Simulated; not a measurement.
**Data sheet: SiC (DFT)**

SiC:
```
SiC
1.0
    3.07810     0.00000     0.00000
   -1.53905     2.66571     0.00000
    0.00000     0.00000    10.07620
Si C
4 4
Direct
  0.66667   0.33333   0.93783
  0.33333   0.66667   0.43783
  0.00000   0.00000   0.68791
  0.00000   0.00000   0.18791
  0.66667   0.33333   0.74980
  0.33333   0.66667   0.24980
  0.00000   0.00000   0.50045
  0.00000   0.00000   0.00045
```

Space group P6_3mc (No. 186), 4H polytype; conventional cell a = b = 3.078 Å, c = 10.076 Å, α = β = 90.00°, γ = 120.00°.

Method: DFT-PBEsol with PAW potentials. Geometry: relaxed at this level of theory. Other levels are named where they apply.

**Cell and energy**

Volume per atom: 10.33 Å³
Density: 3.22 g/cm³
Formation energy from the elements (no fitted shifts): -0.26 eV/atom

**Electronic structure**

- Band gap = 2.12 eV (indirect)
- Valence-band maximum = at Γ
- Conduction-band minimum = at M (3 equivalent valleys)
- Smallest direct gap on the standard path = 3.25 eV
- Electron effective mass = 0.28, 0.31, 0.56 mₑ (principal values)
- Hole effective mass, band 1 of 2 at the edge = 3.6 along x, 1.6 along z (mₑ)
- Hole effective mass, band 2 of 2 at the edge = 0.31 along x, 1.6 along z (mₑ)
- HSE06 gap on the PBEsol cell = 3.14 eV

**Mechanics**

* **Bulk modulus (Birch–Murnaghan fit)**: 222 GPa
* **Pressure derivative B′**: 3.9
* **Elastic constants (relaxed ions, GPa)**: C11 = 497, C12 = 114, C13 = 58.7, C33 = 545, C44 = 157
* **Mechanical stability**: stable (all eigenvalues of C positive)
* **Hill bulk and shear moduli**: 223 and 186 GPa
* **Young's modulus**: 436 GPa
* **Poisson's ratio**: 0.17
* **Debye temperature from the elastic constants**: 1140 K
* **Piezoelectric stress constants (proper, relaxed ions, C/m²)**: e15 = e24 = 0.05, e31 = e32 = 0.11, e33 = -0.26

**Dielectric response**

Electronic dielectric constant ε∞ (DFPT): 7.09 (xx = yy), 7.40 (zz)
Static dielectric constant ε0 (ions relaxed, cell fixed): 10.4 (xx = yy), 11.1 (zz)
Born charges (a third of the trace): Si +2.68 to +2.78, C -2.73 e
Largest static χ(2) component: 23 pm/V

**Phonons**

- Highest zone-centre frequency (without LO–TO term): 908 cm^-1
- Zone-centre stability: no imaginary mode at Γ
- Dynamical stability on the path: stable (no imaginary branch)
- Zero-point energy: 109.4 meV/atom
- Vibrational entropy at 300 K: 8.7 J/(K·mol of atoms)

Measured values beside these (the calculation is for a static lattice, so differences also hold thermal and zero-point effects unless the basis says static lattice):

```tsv
quantity	measured	PBEsol	basis and source
gap (eV)	3.26	2.12; HSE06 3.14	temperature not stated; as given in Daiki Deguchi, Kazunori Sato, Hiori Kino et al., Japanese Journal of Applied Physics (2016), arXiv:1512.06930
```

The cell was relaxed with PBEsol under the symmetry of its start. Signs of piezoelectric constants follow the polarity of the cell as given. The references are the lowest solids computed at this level, not always the standard phases.

Potentials: the earlier of the program's two PAW sets. The files were generated under PBE; for other functionals the program regenerates the frozen cores, and for LDA and PBEsol the local potential too.
